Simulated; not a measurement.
### Question
Al (fcc (Cu type), space group No. 225) is relaxed with PBE+D3(BJ) (plane waves, PAW). What lattice parameters of the conventional cell result?

### Answer
a = 3.982 Å.

Measured, for comparison: a (Å) 4.018 [static lattice; 0 K; as given in Daniel Mejia-Rodriguez, S. B. Trickey, Physical review. B. (2018), arXiv:1807.09216] against 3.982. The calculation is for a static lattice.

Space group Fm-3m (fcc (Cu type)). The cell was relaxed with PBE+D3(BJ) under the symmetry of its start. The pairwise dispersion correction was not fitted to metals.

Potentials: the earlier of the program's two PAW sets.
